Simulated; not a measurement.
# PH₃ with PH₃: structure and interaction energy, part 2 of 3

Gaussian basis. The steps go on from the part before.

**8. wB97X-V/def2-TZVPPD**

The inputs:

ab/in.yaml

```yaml
crystal:
  periodic: [false, false, false]
  atoms:
    - {symbol: P, position_ang: [0.240123, -0.196851, -1.730950]}
    - {symbol: H, position_ang: [0.427937, -0.358236, -3.130587]}
    - {symbol: H, position_ang: [0.227886, 1.219180, -1.806641]}
    - {symbol: H, position_ang: [-1.171546, -0.298945, -1.819689]}
    - {symbol: P, position_ang: [-0.231704, 0.202767, 1.728781]}
    - {symbol: H, position_ang: [-0.427435, 0.366628, 3.127029]}
    - {symbol: H, position_ang: [1.180862, 0.278906, 1.828297]}
    - {symbol: H, position_ang: [-0.246021, -1.213349, 1.803760]}
basis:
  gaussian: {orbitals: "def2-TZVPPD.json"}
hamiltonian: {xc: {name: wB97X-V}}
```

a/in.yaml

```yaml
crystal:
  periodic: [false, false, false]
  atoms:
    - {symbol: P, position_ang: [0.240123, -0.196851, -1.730950]}
    - {symbol: H, position_ang: [0.427937, -0.358236, -3.130587]}
    - {symbol: H, position_ang: [0.227886, 1.219180, -1.806641]}
    - {symbol: H, position_ang: [-1.171546, -0.298945, -1.819689]}
basis:
  gaussian:
    orbitals: "def2-TZVPPD.json"
    ghost_atoms:
      - {symbol: P, position_ang: [-0.231704, 0.202767, 1.728781]}
      - {symbol: H, position_ang: [-0.427435, 0.366628, 3.127029]}
      - {symbol: H, position_ang: [1.180862, 0.278906, 1.828297]}
      - {symbol: H, position_ang: [-0.246021, -1.213349, 1.803760]}
hamiltonian: {xc: {name: wB97X-V}}
```

b/in.yaml

```yaml
crystal:
  periodic: [false, false, false]
  atoms:
    - {symbol: P, position_ang: [-0.231704, 0.202767, 1.728781]}
    - {symbol: H, position_ang: [-0.427435, 0.366628, 3.127029]}
    - {symbol: H, position_ang: [1.180862, 0.278906, 1.828297]}
    - {symbol: H, position_ang: [-0.246021, -1.213349, 1.803760]}
basis:
  gaussian:
    orbitals: "def2-TZVPPD.json"
    ghost_atoms:
      - {symbol: P, position_ang: [0.240123, -0.196851, -1.730950]}
      - {symbol: H, position_ang: [0.427937, -0.358236, -3.130587]}
      - {symbol: H, position_ang: [0.227886, 1.219180, -1.806641]}
      - {symbol: H, position_ang: [-1.171546, -0.298945, -1.819689]}
hamiltonian: {xc: {name: wB97X-V}}
```

Each run has its own folder and the same command.

On the command line:

```bash
> dft run in.yaml --threads 2 --pin off --events-out ev --progress --plain --max-ram 5222MiB
```

Output in ab (excerpt; [...] marks lines left out):

```text
Functional definition: wB97X-V
  name "wB97X-V"
  cite "Mardirossian & Head-Gordon, Phys. Chem. Chem. Phys. 16, 9904 (2014) doi:10.1039/C3CP54374A"
  cite "Becke, J. Chem. Phys. 107, 8554 (1997) doi:10.1063/1.475007"
  cite "Vydrov & Van Voorhis, J. Chem. Phys. 133, 244103 (2010) doi:10.1063/1.3521275"
[...]
      + integral(e_c_pw_opposite_spin*poly(b97_u_opposite, cos0, cos1)) + vv10(b, c)
1004 factors; their error is unknown
296 factors; integrals over basis functions are off by at most 2.4e-5 eV
[...]
mean field -18672.30123568 eV, -686.1944138708 hartree, gradient 2.1e-5 eV, S^2 0.000000; 0 other end points of the search recorded, 0 dependent functions left out
reference -18672.30123363 eV, -686.1944137954 hartree; 18, 18 occupied and 180, 180 virtual orbitals, 1004 factors
Total energy: -18672.30123363 eV, -686.1944137954 hartree
```

Log of a (excerpt; [...] marks lines left out):

```text
[... 5 set-up lines as earlier in the session ...]
[...]
      + integral(e_c_pw_opposite_spin*poly(b97_u_opposite, cos0, cos1)) + vv10(b, c)
969 factors; their error is unknown
286 factors; integrals over basis functions are off by at most 3.9e-5 eV
[...]
mean field -9336.12435169 eV, -343.0962416723 hartree, gradient 8.6e-6 eV, S^2 0.000000; 0 other end points of the search recorded, 0 dependent functions left out
reference -9336.12434996 eV, -343.0962416087 hartree; 9, 9 occupied and 189, 189 virtual orbitals, 969 factors
Total energy: -9336.12434996 eV, -343.0962416087 hartree
```

Log of b (excerpt; [...] marks lines left out):

```text
[... 5 set-up lines as earlier in the session ...]
[...]
      + integral(e_c_pw_opposite_spin*poly(b97_u_opposite, cos0, cos1)) + vv10(b, c)
969 factors; their error is unknown
286 factors; integrals over basis functions are off by at most 3.9e-5 eV
[...]
mean field -9336.12435505 eV, -343.0962417956 hartree, gradient 8.6e-6 eV, S^2 0.000000; 0 other end points of the search recorded, 0 dependent functions left out
reference -9336.12435332 eV, -343.0962417320 hartree; 9, 9 occupied and 189, 189 virtual orbitals, 969 factors
Total energy: -9336.12435332 eV, -343.0962417320 hartree
```

They took 7.5 s (ab), 6 s (a), 6.5 s (b) on 2 threads of Arm Neoverse V1, shared host; peak memory 0.48 GiB.

Interaction energy, ab − a − b: -1.21 kcal/mol.

**9. wB97M-V/def2-TZVPPD**

Each input of step 8 (ab, a, b) changes in the same lines:

```diff
-hamiltonian: {xc: {name: wB97X-V}}
+hamiltonian: {xc: {name: wB97M-V}}
```

The same command starts each run, in its folder.

On the command line:

```bash
> dft run in.yaml --threads 2 --pin off --events-out ev --progress --plain --max-ram 5222MiB
```

ab printed (excerpt; [...] marks lines left out):

```text
Functional definition: wB97M-V
  name "wB97M-V"
  cite "Mardirossian & Head-Gordon, J. Chem. Phys. 144, 214110 (2016) doi:10.1063/1.4952647"
[... 2 set-up lines as earlier in the session ...]
  # Of w^i u^j: cxij and so on, Table III.
[...]
  gx(w, u) = 1 - cx + cx01*u + cx10*w
[...]
      + integral(e_c_pw_mod_opposite_spin*gos(b97_w_opposite, b97_u_opposite)) + vv10(b, c)
1004 factors; their error is unknown
296 factors; integrals over basis functions are off by at most 2.4e-5 eV
[...]
mean field -18673.38063686 eV, -686.2340811327 hartree, gradient 7.6e-5 eV, S^2 0.000000; 0 other end points of the search recorded, 0 dependent functions left out
reference -18673.38068781 eV, -686.2340830051 hartree; 18, 18 occupied and 180, 180 virtual orbitals, 1004 factors
Total energy: -18673.38068781 eV, -686.2340830051 hartree
```

a printed (excerpt; [...] marks lines left out):

```text
[... 5 set-up lines as earlier in the session ...]
  # Of w^i u^j: cxij and so on, Table III.
[...]
  gx(w, u) = 1 - cx + cx01*u + cx10*w
[...]
      + integral(e_c_pw_mod_opposite_spin*gos(b97_w_opposite, b97_u_opposite)) + vv10(b, c)
969 factors; their error is unknown
286 factors; integrals over basis functions are off by at most 3.9e-5 eV
[...]
mean field -9336.66332932 eV, -343.1160487348 hartree, gradient 5.3e-5 eV, S^2 0.000000; 0 other end points of the search recorded, 0 dependent functions left out
reference -9336.66337411 eV, -343.1160503807 hartree; 9, 9 occupied and 189, 189 virtual orbitals, 969 factors
Total energy: -9336.66337411 eV, -343.1160503807 hartree
```

Output in b (excerpt; [...] marks lines left out):

```text
[... 5 set-up lines as earlier in the session ...]
  # Of w^i u^j: cxij and so on, Table III.
[...]
  gx(w, u) = 1 - cx + cx01*u + cx10*w
[...]
      + integral(e_c_pw_mod_opposite_spin*gos(b97_w_opposite, b97_u_opposite)) + vv10(b, c)
969 factors; their error is unknown
286 factors; integrals over basis functions are off by at most 3.9e-5 eV
[...]
mean field -9336.66333443 eV, -343.1160489226 hartree, gradient 5.3e-5 eV, S^2 0.000000; 0 other end points of the search recorded, 0 dependent functions left out
reference -9336.66337926 eV, -343.1160505702 hartree; 9, 9 occupied and 189, 189 virtual orbitals, 969 factors
Total energy: -9336.66337926 eV, -343.1160505702 hartree
```

Wall times: 10 s (ab), 6.5 s (a), 6.5 s (b) on 2 threads of Arm Neoverse V1, shared host; peak memory 0.49 GiB.

E(ab) − E(a) − E(b) = -1.24 kcal/mol.

**10. B2PLYP/def2-TZVPPD**

The same edit goes into each in.yaml of step 9 (ab, a, b):

```diff
-hamiltonian: {xc: {name: wB97M-V}}
+hamiltonian: {xc: {name: B2PLYP}}
```

The same command starts each run, in its folder.

On the command line:

```bash
> dft run in.yaml --threads 2 --pin off --events-out ev --progress --plain --max-ram 5222MiB
```

Output in ab (excerpt; [...] marks lines left out):

```text
Functional definition: B2PLYP
  name "B2PLYP"
  cite "Grimme, J. Chem. Phys. 124, 034108 (2006) doi:10.1063/1.2148954"
[... 2 set-up lines as earlier in the session ...]
[...]
1082 factors; integrals over basis functions are off by at most 1.0e-3 eV
[...]
mean field -18665.12333771 eV, -685.9306309857 hartree, gradient 9.6e-6 eV, S^2 0.000000; 0 other end points of the search recorded, 0 dependent functions left out
10 core orbitals not correlated: weight in the atoms' cores, before any rotation towards them, 1.000 or more for the frozen orbitals, at most 0.000 for the correlated occupied ones
reference -18665.12351804 eV, -685.9306376129 hartree; 8, 8 occupied and 180, 180 virtual orbitals, 1082 factors
second order -11.63608711 eV of doubles, -0.00000000 eV of singles
Total energy: -18668.26526156 eV, -686.0460945577 hartree
```

Output in a (excerpt; [...] marks lines left out):

```text
[... 5 set-up lines as earlier in the session ...]
[...]
1081 factors; integrals over basis functions are off by at most 1.0e-3 eV
[...]
mean field -9332.57284170 eV, -342.9657260875 hartree, gradient 1.4e-6 eV, S^2 0.000000; 0 other end points of the search recorded, 0 dependent functions left out
5 core orbitals not correlated: weight in the atoms' cores, before any rotation towards them, 1.000 or more for the frozen orbitals, at most 0.000 for the correlated occupied ones
reference -9332.57297962 eV, -342.9657311557 hartree; 4, 4 occupied and 189, 189 virtual orbitals, 1081 factors
second order -5.75375886 eV of doubles, -0.00000000 eV of singles
Total energy: -9334.12649451 eV, -343.0228217750 hartree
```

b printed (excerpt; [...] marks lines left out):

```text
[... 5 set-up lines as earlier in the session ...]
[...]
1081 factors; integrals over basis functions are off by at most 1.0e-3 eV
[...]
mean field -9332.57284004 eV, -342.9657260264 hartree, gradient 1.7e-6 eV, S^2 0.000000; 0 other end points of the search recorded, 0 dependent functions left out
5 core orbitals not correlated: weight in the atoms' cores, before any rotation towards them, 1.000 or more for the frozen orbitals, at most 0.000 for the correlated occupied ones
reference -9332.57297806 eV, -342.9657310985 hartree; 4, 4 occupied and 189, 189 virtual orbitals, 1081 factors
second order -5.75378761 eV of doubles, -0.00000000 eV of singles
Total energy: -9334.12650071 eV, -343.0228220030 hartree
```

Wall times: 4.5 s (ab), 3.4 s (a), 3.3 s (b) on 2 threads of Arm Neoverse V1, shared host; peak memory 0.39 GiB.

Interaction energy, ab − a − b: -0.28 kcal/mol.

**11. BLYP-D4/def2-TZVPPD**

Each input of step 10 (ab, a, b) changes in the same lines:

```diff
-hamiltonian: {xc: {name: B2PLYP}}
+hamiltonian: {xc: {name: BLYP}, dispersion: d4}
```

One command serves all of them, each in its own folder.

On the command line:

```bash
> dft run in.yaml --threads 2 --pin off --events-out ev --progress --plain --max-ram 5222MiB
```

Output in ab (excerpt; [...] marks lines left out):

```text
Functional definition: BLYP
  name "BLYP"
[... 2 set-up lines as earlier in the session ...]
[...]
986 factors; their error is unknown
[...]
mean field -18674.82930602 eV, -686.2873187424 hartree, gradient 2.1e-5 eV, S^2 0.000000; 0 other end points of the search recorded, 0 dependent functions left out
reference -18674.82967358 eV, -686.2873322498 hartree; 18, 18 occupied and 180, 180 virtual orbitals, 986 factors
Total energy: -18675.06591118 eV, -686.2960138216 hartree
```

Output in a (excerpt; [...] marks lines left out):

```text
[... 4 set-up lines as earlier in the session ...]
[...]
960 factors; their error is unknown
[...]
mean field -9337.42981104 eV, -343.1442164183 hartree, gradient 1.6e-5 eV, S^2 0.000000; 0 other end points of the search recorded, 0 dependent functions left out
reference -9337.43010210 eV, -343.1442271147 hartree; 9, 9 occupied and 189, 189 virtual orbitals, 960 factors
Total energy: -9337.49962463 eV, -343.1467820206 hartree
```

b printed (excerpt; [...] marks lines left out):

```text
[... 4 set-up lines as earlier in the session ...]
[...]
960 factors; their error is unknown
[...]
mean field -9337.42982623 eV, -343.1442169768 hartree, gradient 1.7e-5 eV, S^2 0.000000; 0 other end points of the search recorded, 0 dependent functions left out
reference -9337.43011749 eV, -343.1442276804 hartree; 9, 9 occupied and 189, 189 virtual orbitals, 960 factors
Total energy: -9337.49964009 eV, -343.1467825889 hartree
```

Wall times: 2.4 s (ab), 1.8 s (a), 1.8 s (b) on 2 threads of Arm Neoverse V1, shared host; peak memory 0.39 GiB.

Interaction energy, ab − a − b: -1.54 kcal/mol.

**12. revPBE-D4/def2-TZVPPD**

The same edit goes into each in.yaml of step 11 (ab, a, b):

```diff
-hamiltonian: {xc: {name: BLYP}, dispersion: d4}
+hamiltonian: {xc: {name: revPBE}, dispersion: d4}
```

Each run has its own folder and the same command.

On the command line:

```bash
> dft run in.yaml --threads 2 --pin off --events-out ev --progress --plain --max-ram 5222MiB
```

ab printed (excerpt; [...] marks lines left out):

```text
Functional definition: revPBE
  name "revPBE"
  cite "Zhang & Yang, Phys. Rev. Lett. 80, 890 (1998) doi:10.1103/PhysRevLett.80.890"
[... 1 set-up line as earlier in the session ...]
[...]
986 factors; their error is unknown
[...]
mean field -18671.78865005 eV, -686.1755766964 hartree, gradient 1.2e-5 eV, S^2 0.000000; 0 other end points of the search recorded, 0 dependent functions left out
reference -18671.78870425 eV, -686.1755786881 hartree; 18, 18 occupied and 180, 180 virtual orbitals, 986 factors
Total energy: -18672.11989470 eV, -686.1877497129 hartree
```

a printed (excerpt; [...] marks lines left out):

```text
[... 4 set-up lines as earlier in the session ...]
[...]
960 factors; their error is unknown
[...]
mean field -9335.90715568 eV, -343.0882598662 hartree, gradient 6.1e-5 eV, S^2 0.000000; 0 other end points of the search recorded, 0 dependent functions left out
reference -9335.90720223 eV, -343.0882615767 hartree; 9, 9 occupied and 189, 189 virtual orbitals, 960 factors
Total energy: -9336.02325623 eV, -343.0925264826 hartree
```

Log of b (excerpt; [...] marks lines left out):

```text
[... 4 set-up lines as earlier in the session ...]
[...]
960 factors; their error is unknown
[...]
mean field -9335.90717473 eV, -343.0882605663 hartree, gradient 6.2e-5 eV, S^2 0.000000; 0 other end points of the search recorded, 0 dependent functions left out
reference -9335.90722133 eV, -343.0882622788 hartree; 9, 9 occupied and 189, 189 virtual orbitals, 960 factors
Total energy: -9336.02327544 eV, -343.0925271884 hartree
```

Wall times: 1.9 s (ab), 1.4 s (a), 1.4 s (b) on 2 threads of Arm Neoverse V1, shared host; peak memory 0.39 GiB.

E(ab) − E(a) − E(b) = -1.69 kcal/mol.

**13. B97M-V/def2-TZVPPD**

Each input of step 12 (ab, a, b) changes in the same lines:

```diff
-hamiltonian: {xc: {name: revPBE}, dispersion: d4}
+hamiltonian: {xc: {name: B97M-V}}
```

One command serves all of them, each in its own folder.

On the command line:

```bash
> dft run in.yaml --threads 2 --pin off --events-out ev --progress --plain --max-ram 5222MiB
```

Log of ab (excerpt; [...] marks lines left out):

```text
Functional definition: B97M-V
  name "B97M-V"
  cite "Mardirossian & Head-Gordon, J. Chem. Phys. 142, 074111 (2015) doi:10.1063/1.4907719"
[... 2 set-up lines as earlier in the session ...]
  # Of w^i u^j: cxij and so on, Table III.
[...]
  gx(w, u) = cx00 + cx01*u + cx02*u^2 + (cx10 + cx11*u)*w
[...]
  gos(w, u) = cos00 + cos01*u + cos03*u^3 + cos10*w + cos32*w^3*u^2
[...]
      + integral(e_c_pw_mod_opposite_spin*gos(b97_w_opposite, b97_u_opposite)) + vv10(b, c)
986 factors; their error is unknown
[...]
mean field -18670.52237974 eV, -686.1290421209 hartree, gradient 5.9e-5 eV, S^2 0.000000; 0 other end points of the search recorded, 0 dependent functions left out
reference -18670.52244168 eV, -686.1290443972 hartree; 18, 18 occupied and 180, 180 virtual orbitals, 986 factors
Total energy: -18670.52244168 eV, -686.1290443972 hartree
```

Log of a (excerpt; [...] marks lines left out):

```text
[... 5 set-up lines as earlier in the session ...]
  # Of w^i u^j: cxij and so on, Table III.
[...]
  gx(w, u) = cx00 + cx01*u + cx02*u^2 + (cx10 + cx11*u)*w
[...]
  gos(w, u) = cos00 + cos01*u + cos03*u^3 + cos10*w + cos32*w^3*u^2
[...]
      + integral(e_c_pw_mod_opposite_spin*gos(b97_w_opposite, b97_u_opposite)) + vv10(b, c)
960 factors; their error is unknown
[...]
mean field -9335.23546166 eV, -343.0635755662 hartree, gradient 1.3e-5 eV, S^2 0.000000; 0 other end points of the search recorded, 0 dependent functions left out
reference -9335.23551389 eV, -343.0635774855 hartree; 9, 9 occupied and 189, 189 virtual orbitals, 960 factors
Total energy: -9335.23551389 eV, -343.0635774855 hartree
```

Output in b (excerpt; [...] marks lines left out):

```text
[... 5 set-up lines as earlier in the session ...]
  # Of w^i u^j: cxij and so on, Table III.
[...]
  gx(w, u) = cx00 + cx01*u + cx02*u^2 + (cx10 + cx11*u)*w
[...]
  gos(w, u) = cos00 + cos01*u + cos03*u^3 + cos10*w + cos32*w^3*u^2
[...]
      + integral(e_c_pw_mod_opposite_spin*gos(b97_w_opposite, b97_u_opposite)) + vv10(b, c)
960 factors; their error is unknown
[...]
mean field -9335.23547040 eV, -343.0635758873 hartree, gradient 1.3e-5 eV, S^2 0.000000; 0 other end points of the search recorded, 0 dependent functions left out
reference -9335.23552267 eV, -343.0635778082 hartree; 9, 9 occupied and 189, 189 virtual orbitals, 960 factors
Total energy: -9335.23552267 eV, -343.0635778082 hartree
```

Wall times: 10 s (ab), 7 s (a), 7 s (b) on 2 threads of Arm Neoverse V1, shared host; peak memory 0.39 GiB.

E(ab) − E(a) − E(b) = -1.19 kcal/mol.

**14. HSE06-D4/def2-TZVPPD**

Each input of step 13 (ab, a, b) changes in the same lines:

```diff
-hamiltonian: {xc: {name: B97M-V}}
+hamiltonian: {xc: hse06, dispersion: d4}
```

The same command starts each run, in its folder.

On the command line:

```bash
> dft run in.yaml --threads 2 --pin off --events-out ev --progress --plain --max-ram 5222MiB
```

Log of ab (excerpt; [...] marks lines left out):

```text
Functional definition: HSE06
  name "HSE06"
  cite "Heyd, Scuseria & Ernzerhof, J. Chem. Phys. 118, 8207 (2003) doi:10.1063/1.1564060"
  cite "Krukau, Vydrov, Izmaylov & Scuseria, J. Chem. Phys. 125, 224106 (2006) doi:10.1063/1.2404663"
  cite "Heyd & Scuseria, J. Chem. Phys. 120, 7274 (2004) doi:10.1063/1.1668634"
  cite "Ernzerhof & Perdew, J. Chem. Phys. 109, 3313 (1998) doi:10.1063/1.476928"
[...]
1034 factors; their error is unknown
108 factors; integrals over basis functions are off by at most 2.2e-6 eV
[...]
mean field -18667.56389898 eV, -686.0203199581 hartree, gradient 2.4e-5 eV, S^2 0.000000; 0 other end points of the search recorded, 0 dependent functions left out
reference -18667.56394363 eV, -686.0203215992 hartree; 18, 18 occupied and 180, 180 virtual orbitals, 1034 factors
Total energy: -18667.65151126 eV, -686.0235396503 hartree
```

Output in a (excerpt; [...] marks lines left out):

```text
[... 6 set-up lines as earlier in the session ...]
[...]
984 factors; their error is unknown
103 factors; integrals over basis functions are off by at most 1.6e-5 eV
[...]
mean field -9333.76708012 eV, -343.0096135397 hartree, gradient 6.5e-6 eV, S^2 0.000000; 0 other end points of the search recorded, 0 dependent functions left out
reference -9333.76711700 eV, -343.0096148951 hartree; 9, 9 occupied and 189, 189 virtual orbitals, 984 factors
Total energy: -9333.78891689 eV, -343.0104160262 hartree
```

b printed (excerpt; [...] marks lines left out):

```text
[... 6 set-up lines as earlier in the session ...]
[...]
984 factors; their error is unknown
103 factors; integrals over basis functions are off by at most 1.6e-5 eV
[...]
mean field -9333.76708761 eV, -343.0096138151 hartree, gradient 6.5e-6 eV, S^2 0.000000; 0 other end points of the search recorded, 0 dependent functions left out
reference -9333.76712454 eV, -343.0096151721 hartree; 9, 9 occupied and 189, 189 virtual orbitals, 984 factors
Total energy: -9333.78892445 eV, -343.0104163041 hartree
```

Wall times: 3 s (ab), 1.9 s (a), 1.8 s (b) on 2 threads of Arm Neoverse V1, shared host; peak memory 0.39 GiB.

E(ab) − E(a) − E(b) = -1.70 kcal/mol.

[end of part 2 of 3]
